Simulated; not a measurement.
**AlB2H5: inputs that go wrong**

3 inputs were typed for AlB2H5. Each is run as it stands; the log then has to tell whether the result can be used.

Program: an electronic-structure code, Gaussian basis. Level of theory: the settings change from run to run. These are calculated values, not measurements.

### 1 The molecule

An earlier PBE0-D4 in a triple-zeta def2 set relaxation fixed the geometry.

8 atoms, charge 0, spin multiplicity 1.

Atoms are counted from 1 here; the program's logs count them from 0.

Bond lengths: B1–B2 1.526 Å, B1–Al3 2.153 Å, B1–H4 1.232 Å, B1–H5 1.198 Å, B2–Al3 2.347 Å, B2–H6 1.182 Å, Al3–H7 1.592 Å, Al3–H8 1.582 Å. Angles: B2–B1–Al3 77.2°, B2–B1–H4 121.1°, B2–B1–H5 120.9°, Al3–B1–H4 69.1°, Al3–B1–H5 114.8°, H4–B1–H5 116.9°, B1–B2–Al3 63.5°, B1–B2–H6 176.9°, Al3–B2–H6 117.9°, B1–Al3–B2 39.4°, B1–Al3–H7 117.3°, B1–Al3–H8 117.6°, B2–Al3–H7 92.4°, B2–Al3–H8 144.1°, H7–Al3–H8 121.9°.

### 2 Attempt 1

in.yaml

```yaml
crystal:
  periodic: [true, true, true]
  atoms:
    - {symbol: B, position_ang: [-0.942765, 0.585924, -0.286756]}
    - {symbol: B, position_ang: [0.473444, 1.140513, -0.654913]}
    - {symbol: Al, position_ang: [0.385572, -0.875743, 0.539770]}
    - {symbol: H, position_ang: [-1.232905, -0.515639, -0.593758]}
    - {symbol: H, position_ang: [-1.582936, 1.182137, 0.470764]}
    - {symbol: H, position_ang: [1.538544, 1.618663, -0.968707]}
    - {symbol: H, position_ang: [1.433837, -1.582863, -0.504852]}
    - {symbol: H, position_ang: [0.004088, -1.509707, 1.931411]}
basis:
  gaussian: {orbitals: cc-pVTZ-DK}
magnetization: {spin_polarized: true, initial_magnetization: 2}
hamiltonian: {xc: {name: PBE}, dispersion: d3bj}
output: {forces: true}
```

Launch:

```bash
$ dft run in.yaml --threads 2 --pin off --events-out ev --progress --plain --max-ram 4352MiB
```

The log of the run:

```text
Error: YAML parse error: error: line 2 column 3: crystal: missing field `lattice` (a structure is typed as `lattice` and `atoms`, a molecule's as `atoms` in Å alone, or read from a run's directory, `checkpoint`)
 --> <input>:2:3
  |
1 | crystal:
2 |   periodic: [true, true, true]
  |   ^ crystal: missing field `lattice` (a structure is typed as `lattice` and `atoms`, a molecule's as `atoms` in Å alone, or read from a run's directory, `checkpoint`)
3 |   atoms:
4 |     - {symbol: B, position_ang: [-0.942765, 0.585924, -0.286756]}
  |
```

Run time: 0.05 s. Hardware: 2 threads of Arm Neoverse V1, shared host.

**Diagnosis.** Refused before any calculation. The molecule is marked periodic without a cell. It also asks for charge 0 and multiplicity 3, another species or state than the molecule above. Its coordinates are also moved off the relaxed structure. Fix: set periodic to false, or give a lattice, and set charge and spin to those of the species named.

### 3 Attempt 2

in.yaml

```yaml
crystal:
  periodic: [false, false, false]
  atoms:
    - {symbol: Xx, position_ang: [-0.910322, 0.596770, -0.303386]}
    - {symbol: B, position_ang: [0.470348, 1.121704, -0.688409]}
    - {symbol: Al, position_ang: [0.413197, -0.880168, 0.535714]}
    - {symbol: H, position_ang: [-1.267963, -0.540830, -0.614385]}
    - {symbol: H, position_ang: [-1.587543, 1.177742, 0.495767]}
    - {symbol: H, position_ang: [1.527531, 1.580332, -0.951270]}
    - {symbol: H, position_ang: [1.436710, -1.591716, -0.454902]}
    - {symbol: H, position_ang: [0.010241, -1.520934, 1.925074]}
basis:
  gaussian: {orbitals: def2-TZVPP}
total_charge: 1
magnetization: {spin_polarized: true, initial_magnetization: 1}
hamiltonian: {xc: {name: B2PLYP}}
output: {forces: true}
```

The command is unchanged.

The log of the run:

```text
Error: YAML parse error: error: line 4 column 16: `Xx` is not an element symbol (H … Og, case-exact)
 --> <input>:4:16
  |
2 |   periodic: [false, false, false]
3 |   atoms:
4 |     - {symbol: Xx, position_ang: [-0.910322, 0.596770, -0.303386]}
  |                ^ `Xx` is not an element symbol (H … Og, case-exact)
5 |     - {symbol: B, position_ang: [0.470348, 1.121704, -0.688409]}
6 |     - {symbol: Al, position_ang: [0.413197, -0.880168, 0.535714]}
  |
```

Wall time 0.05 s (2 threads of Arm Neoverse V1, shared host).

Diagnosis: The program refused the input. An element symbol is wrong. It also asks for charge 1 and multiplicity 2, another species or state than the molecule above. To mend it, correct the symbol, and set charge and spin to those of the species named.

### 4 Attempt 3

in.yaml

```yaml
crystal:
  periodic: [false, false, false]
  atoms:
    - {symbol: B, position_ang: [-0.910322, 0.596770, -0.303386]}
    - {symbol: B, position_ang: [0.470348, 1.121704, -0.688409]}
    - {symbol: Al, position_ang: [0.413197, -0.880168, 0.535714]}
    - {symbol: H, position_ang: [-1.267963, -0.540830, -0.614385]}
    - {symbol: H, position_ang: [-1.587543, 1.177742, 0.495767]}
    - {symbol: H, position_ang: [1.527531, 1.580332, -0.951270]}
    - {symbol: H, position_ang: [1.436710, -1.591716, -0.454902]}
    - {symbol: H, position_ang: [0.010241, -1.520934, 1.925074]}
basis:
  gaussian: {orbitals: cc-pVTZ-DK, fitting: {mean_field: cc-pVTZ-jkfit}, point_charges: [{charge: 0.50, position_ang: [5.074, 0.486, 0.761]}]}
total_charge: 1
magnetization: {spin_polarized: true, initial_magnetization: 1}
hamiltonian: {xc: {name: HF}}
correlation: {method: mp2, frozen_orbitals: {B: 0}}
scf: {lower_state_search: light}
output: {forces: true}
```

Launched as before.

The log of the run:

```text
Functional definition: HF
  name "HF"
  cite "Fock, Z. Phys. 61, 126 (1930) doi:10.1007/BF01340294"
  parent pbe
  exchange = exact_x
  correlation = 0
Error: "frozen_orbitals" has no count for Al
```

Run time: 0.05 s. Hardware: 2 threads of Arm Neoverse V1, shared host.

What is wrong: The program refused the input. Frozen orbitals are typed for one element alone, and the program wants a count for each. It also asks for charge 1 and multiplicity 2, another species or state than the molecule above. To mend it, leave frozen_orbitals out, or give every element a count that its core really has, and remove the point charge, and set charge and spin to those of the species named.

### 5 How the tries ended

```csv
attempt,level,ended,cause,time
1,PBE/cc-pVTZ-DK,refused,the molecule is marked periodic without a cell,0.05 s
2,B2PLYP/def2-TZVPP,refused,an element symbol is wrong,0.05 s
3,MP2/cc-pVTZ-DK,refused,"frozen orbitals are typed for one element alone, and the program wants a count for each",0.05 s
```

3 refused. A refusal costs next to no computing time.
